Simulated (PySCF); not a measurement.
**SiNH5 (SMILES [H][Si]([H])([H])N): levels of theory compared**

Aim: a comparison of 6 runs (B2PLYP/STO-3G, M06-2X/STO-3G, PBE/STO-3G, r2SCAN/STO-3G, CCSDTQ/STO-3G, NEVPT2(2,2)/STO-3G) of SiNH5. The job is set up through a Python script.

Program for the calculation: PySCF 2.14.0.

## (1) The molecule

The species is SiNH5 (7 atoms), meant as a singlet with charge 0. SMILES: `[H][Si]([H])([H])N`. The shape is that of a GFN2-xTB optimisation.

Bond lengths: Si1–N2 1.723 Å, N2–H3 1.007 Å, N2–H4 1.007 Å, Si1–H5 1.460 Å, Si1–H6 1.461 Å, Si1–H7 1.472 Å. Angles: Si1–N2–H3 118.6°, Si1–N2–H4 118.6°, N2–Si1–H5 105.0°, N2–Si1–H6 105.1°, N2–Si1–H7 115.3°, H3–N2–H4 109.5°, H5–Si1–H6 113.3°, H5–Si1–H7 109.2°, H6–Si1–H7 109.1°.

## (2) The energy at B2PLYP/STO-3G (run 1)

run.py

```python
# Si(NH2)H3
from pyscf import gto, dft, mp

mol = gto.M(
    atom='''
Si  -0.000690   0.002380  -0.682990
N    0.090660   0.178690   1.028560
H    0.707680  -0.428190   1.543790
H   -0.763660   0.307400   1.545850
H    1.387750  -0.009920  -1.135540
H   -0.747920   1.169350  -1.146100
H   -0.673820  -1.219710  -1.153570
''',
    verbose=4,
    spin=0,
    basis='sto-3g',
    max_memory=1860,
)

mf = dft.RKS(mol)
mf.xc = '0.53*HF + 0.47*B88, 0.73*LYP'
mf.conv_tol = 1e-10
mf.grids.level = 5
mf.kernel()
if not mf.converged:
    mf = mf.newton().run(mf.mo_coeff, mf.mo_occ)

pt = mp.MP2(mf, frozen=6).run()
e_final = mf.e_tot + 0.27 * pt.e_corr
print('PT2 part  %.8f' % (0.27 * pt.e_corr))
print('E(%s) = %.9f' % ('B2PLYP', e_final))
```

Run with:

```sh
$ OMP_NUM_THREADS=1 python run.py
```

The program printed:

```text
PySCF version 2.14.0

[INPUT] num. atoms = 7
[INPUT] num. electrons = 26
[INPUT] charge = 0
[INPUT] spin (= nelec alpha-beta = 2S) = 0
[INPUT] symmetry False subgroup None
[INPUT] Mole.unit = angstrom
[INPUT] Symbol           X                Y                Z      unit          X                Y                Z       unit  Magmom
[INPUT]  1 Si    -0.000690000000   0.002380000000  -0.682990000000 AA   -0.001303911026   0.004497548176  -1.290664045817 Bohr   0.0
[INPUT]  2 N      0.090660000000   0.178690000000   1.028560000000 AA    0.171322570453   0.337675161199   1.943696702683 Bohr   0.0
[INPUT]  3 H      0.707680000000  -0.428190000000   1.543790000000 AA    1.337321383832  -0.809161829278   2.917340293842 Bohr   0.0
[INPUT]  4 H     -0.763660000000   0.307400000000   1.545850000000 AA   -1.443108252285   0.580901810691   2.921233129659 Bohr   0.0
[INPUT]  5 H      1.387750000000  -0.009920000000  -1.135540000000 AA    2.622467429365  -0.018746083156  -2.145859603489 Bohr   0.0
[INPUT]  6 H     -0.747920000000   1.169350000000  -1.146100000000 AA   -1.413363963085   2.209751243760  -2.165815111364 Bohr   0.0
[INPUT]  7 H     -0.673820000000  -1.219710000000  -1.153570000000 AA   -1.273335257254  -2.304917851393  -2.179931365515 Bohr   0.0

nuclear repulsion = 65.1674047185163
number of shells = 13
number of NR pGTOs = 57
number of NR cGTOs = 19
basis = sto-3g
ecp = {}

******** <class 'pyscf.dft.rks.RKS'> ********
method = RKS
initial guess = minao
damping factor = 0
level_shift factor = 0
DIIS = <class 'pyscf.scf.diis.CDIIS'>
diis_start_cycle = 1
diis_space = 8
diis_damp = 0
SCF conv_tol = 1e-10
SCF conv_tol_grad = None
SCF max_cycles = 50
direct_scf = True
direct_scf_tol = 1e-13
XC library pyscf.dft.libxc version 7.0.0
    S. Lehtola, C. Steigemann, M. J.T. Oliveira, and M. A.L. Marques.,  SoftwareX 7, 1–5 (2018)
XC functionals = 0.53*HF + 0.47*B88, 0.73*LYP
    A. D. Becke.,  Phys. Rev. A 38, 3098 (1988)
    C. Lee, W. Yang, and R. G. Parr.,  Phys. Rev. B 37, 785 (1988)
    B. Miehlich, A. Savin, H. Stoll, and H. Preuss.,  Chem. Phys. Lett. 157, 200 (1989)
radial grids:
    Treutler-Ahlrichs [JCP 102, 346 (1995); DOI:10.1063/1.469408] (M4) radial grids

becke partition: Becke, JCP 88, 2547 (1988); DOI:10.1063/1.454033
pruning grids: <function nwchem_prune>
grids dens level: 5
symmetrized grids: False
atomic radii adjust function: <function treutler_atomic_radii_adjust>
small_rho_cutoff = 0
Set gradient conv threshold to 1e-05
Initial guess from minao.
tot grids = 203368
init E= -342.66465836578
  HOMO = -0.269904850669645  LUMO = 0.252928846676308  gap/eV = 14.22703
cycle= 1 E= -342.832420678403  delta_E= -0.168  |g|= 0.361  |ddm|= 2.83
  HOMO = -0.0928298011258  LUMO = 0.391928931995721  gap/eV = 13.19096
cycle= 2 E= -342.86207595315  delta_E= -0.0297  |g|= 0.206  |ddm|= 0.764
  HOMO = -0.196232144506162  LUMO = 0.388706218096457  gap/eV = 15.91698
cycle= 3 E= -342.875253709093  delta_E= -0.0132  |g|= 0.00864  |ddm|= 0.299
  HOMO = -0.194025097426127  LUMO = 0.391347750049654  gap/eV = 15.92881
cycle= 4 E= -342.875293258056  delta_E= -3.95e-05  |g|= 0.00141  |ddm|= 0.0224
  HOMO = -0.194586711503347  LUMO = 0.390760703394512  gap/eV = 15.92811
cycle= 5 E= -342.875294374234  delta_E= -1.12e-06  |g|= 0.00029  |ddm|= 0.00383
  HOMO = -0.194581547126506  LUMO = 0.390868693425146  gap/eV = 15.93091
cycle= 6 E= -342.875294433078  delta_E= -5.88e-08  |g|= 3.21e-05  |ddm|= 0.00104
  HOMO = -0.194585470015304  LUMO = 0.390867544101073  gap/eV = 15.93099
cycle= 7 E= -342.875294433825  delta_E= -7.47e-10  |g|= 3.63e-06  |ddm|= 0.000117
  HOMO = -0.1945846275455  LUMO = 0.390868130748007  gap/eV = 15.93098
cycle= 8 E= -342.875294433834  delta_E= -9.49e-12  |g|= 6.98e-07  |ddm|= 1.21e-05
  HOMO = -0.194584606546773  LUMO = 0.390868026709037  gap/eV = 15.93098
Extra cycle  E= -342.875294433835  delta_E= -3.41e-13  |g|= 2.03e-07  |ddm|= 2.09e-06
converged SCF energy = -342.875294433835

******** <class 'pyscf.mp.mp2.RMP2'> ********
nocc = 7, nmo = 13
frozen orbitals 6
E(RMP2) = -342.982121634885  E_corr = -0.106827201050307
E(SCS-RMP2) = -342.995752504838  E_corr = -0.120458071003745
E_corr(same-spin) = -0.008924504142257
E_corr(oppo-spin) = -0.0979026969080498
PT2 part  -0.02884334
E(B2PLYP) = -342.904137778
```

Run time: 3.3 s. Hardware: 1 thread of Arm Neoverse V1, shared host; peak memory 0.2 GiB.

## (3) The energy at M06-2X/STO-3G (run 2)

run.py

```python
# Si(NH2)H3
from pyscf import gto, dft

mol = gto.M(
    atom='''
Si    -0.000690     0.002380    -0.682990
N      0.090660     0.178690     1.028560
H      0.707680    -0.428190     1.543790
H     -0.763660     0.307400     1.545850
H      1.387750    -0.009920    -1.135540
H     -0.747920     1.169350    -1.146100
H     -0.673820    -1.219710    -1.153570
''',
    verbose=3,
    max_memory=1860,
    basis='sto-3g',
    spin=0,
)

calc0 = dft.RKS(mol, xc='m06-2x')
calc0.grids.level = 5
calc0.conv_tol = 1e-10
calc0.kernel()
if not calc0.converged:
    calc0 = calc0.newton().run(calc0.mo_coeff, calc0.mo_occ)

e_tot = calc0.e_tot
print('E(%s) = %.9f' % ('M06-2X', e_tot))
```

Run with:

```sh
$ OMP_NUM_THREADS=1 python run.py
```

The program printed:

```text
converged SCF energy = -343.150683088394
E(M06-2X) = -343.150683088
```

Wall time 4.2 s (1 thread of Arm Neoverse V1, shared host); peak memory 0.21 GiB.

Run 3 isn't shown in full; the table further down has it.

## (4) The energy at r2SCAN/STO-3G (run 4)

calc.py

```python
# Si(NH2)H3
from pyscf import gto, dft

mol = gto.Mole()
mol.atom = [
    ('Si', (-0.000690, 0.002380, -0.682990)),
    ('N', (0.090660, 0.178690, 1.028560)),
    ('H', (0.707680, -0.428190, 1.543790)),
    ('H', (-0.763660, 0.307400, 1.545850)),
    ('H', (1.387750, -0.009920, -1.135540)),
    ('H', (-0.747920, 1.169350, -1.146100)),
    ('H', (-0.673820, -1.219710, -1.153570)),
]
mol.charge = 0
mol.basis = 'sto-3g'
mol.verbose = 3
mol.max_memory = 1860
mol.build()

mf = dft.RKS(mol)
mf.xc = 'r2scan'
mf.grids.level = 5
mf.conv_tol = 1e-10
mf.kernel()
if not mf.converged:
    mf = mf.newton().run(mf.mo_coeff, mf.mo_occ)

energy = mf.e_tot
print(f'total energy: {energy:.8f} hartree')
```

Run with:

```sh
$ OMP_NUM_THREADS=1 python calc.py
```

The program printed:

```text
converged SCF energy = -343.09827285331
total energy: -343.09827285 hartree
```

Run time: 4.5 s. Hardware: 1 thread of Arm Neoverse V1, shared host; peak memory 0.21 GiB.

Run 5 isn't shown in full; the table further down has it.

## (5) The energy at NEVPT2(2,2)/STO-3G (run 6)

start.xyz

```xyz
7

Si    -0.000690     0.002380    -0.682990
N      0.090660     0.178690     1.028560
H      0.707680    -0.428190     1.543790
H     -0.763660     0.307400     1.545850
H      1.387750    -0.009920    -1.135540
H     -0.747920     1.169350    -1.146100
H     -0.673820    -1.219710    -1.153570
```

input.py

```python
import numpy
from pyscf import gto, scf, mp, mcscf, mrpt

mol = gto.Mole()
mol.atom = 'start.xyz'
mol.verbose = 4
mol.max_memory = 1860
mol.basis = 'sto-3g'
mol.build()

hf = scf.RHF(mol)
hf.conv_tol = 1e-10
hf.kernel()
if not hf.converged:
    hf = hf.newton().run(hf.mo_coeff, hf.mo_occ)

pt = mp.MP2(scf.addons.convert_to_uhf(hf)).run()
noons, natorbs = mcscf.addons.make_natural_orbitals(pt)
print('natural occupations', numpy.round(noons[:40], 4))
cas = mcscf.CASSCF(hf, 2, 2)
cas.fix_spin_(ss=0.0)
cas.natorb = True
cas.kernel(natorbs)
e_pt2 = mrpt.NEVPT(cas).kernel()
etot = cas.e_tot + e_pt2
print('E = %.10f Eh' % etot)
```

Run with:

```sh
$ OMP_NUM_THREADS=1 python input.py
```

The program printed:

```text
PySCF version 2.14.0

[... 57 lines left out ...]
converged SCF energy = -342.249167818275
[... 32 lines left out ...]
sorting_mo_energy = False
[... 30 lines left out ...]
1-step CASSCF converged in   8 macro (126 JK  26 micro) steps
[... 2 lines left out ...]
Natural orbital (expansion on meta-Lowdin AOs) in CAS space
[... 10 lines left out ...]
CASSCF energy = -342.260273716672
[... 2 lines left out ...]
******** <class 'pyscf.mrpt.nevpt2.NEVPT'> ********
NEVPT2 (1e+1e, 2o), ncore = 12, nvir = 5
root = 0
Natural occ [1.98495508 0.01504492]
Natural orbital (expansion on meta-Lowdin AOs) in CAS space
               #1        #2
0 Si 1s          0.00010   0.00092
0 Si 2s         -0.00511  -0.00459
0 Si 3s          0.22930   0.41152
[... 15 lines of this table left out ...]
6 H 1s          -0.08559  -0.12028
<CAS-nat-orb|mo-hf>  13     10      -0.63367349
<CAS-nat-orb|mo-hf>  13     11      -0.56339411
<CAS-nat-orb|mo-hf>  14     14       0.83180123
<CAS-nat-orb|mo-hf>  14     18       0.43298715
Sr    (-1)',   E = -0.00000000000022
Si    (+1)',   E = 0.00000000000009
Sijrs (0)  ,   E = -0.05783348674116
Sijr  (+1) ,   E = -0.00439214739694
Srsi  (-1) ,   E = -0.00317371325042
Srs   (-2) ,   E = -0.00063135494178
Sij   (+2) ,   E = -0.00092500197868
Sir   (0)' ,   E = -0.01163318256381
Nevpt2 Energy = -0.078588886872921
E = -342.3388626035 Eh
```

Wall time 1.2 s (1 thread of Arm Neoverse V1, shared host); peak memory 0.12 GiB.

## (6) Overview of the runs

```
run               level  frozen core orbitals  integration grid  energy (Eh)  dipole moment (D) of the reference  HOMO energy (eV)  LUMO energy (eV)  wall time
  1       B2PLYP/STO-3G                     6                 5  -342.904138                                1.05             -5.29             10.64      3.3 s
  2       M06-2X/STO-3G                     –                 5  -343.150683                                1.05             -5.26              9.77      4.2 s
  3          PBE/STO-3G                     –                 5  -342.903997                                1.05             -1.74              7.23      3.3 s
  4       r2SCAN/STO-3G                     –                 5  -343.098273                                1.05             -2.19              7.72      4.5 s
  5       CCSDTQ/STO-3G                     6                 –  -342.365459                                1.07             -8.12             14.03       24 s
  6  NEVPT2(2,2)/STO-3G                     –                 –  -342.338863                                1.07             -8.12             14.03      1.2 s
```

## (7) Outcome

| quantity | value |
| --- | --- |
| run 6: total energy | -342.33886 Eh |
| run 6: dipole moment (Hartree–Fock density) | 1.07 D |
| run 6: HOMO energy (Hartree–Fock orbitals) | -8.12 eV |
| run 6: LUMO energy (Hartree–Fock orbitals) | 14.03 eV |
| run 6: HOMO–LUMO gap (Hartree–Fock orbitals) | 22.15 eV |

**Reading.** Over runs 1, 2, 3, 4 the HOMO–LUMO gap runs from 8.97 eV (PBE/STO-3G) to 15.93 eV (B2PLYP/STO-3G). A double hybrid's value is that of its SCF part. Totals of different functionals can't be ranked against each other. In runs 1, 2, 3, 4, 5, 6 the basis is minimal, so the values are rough. All runs together took 41 s, the longest 24 s.
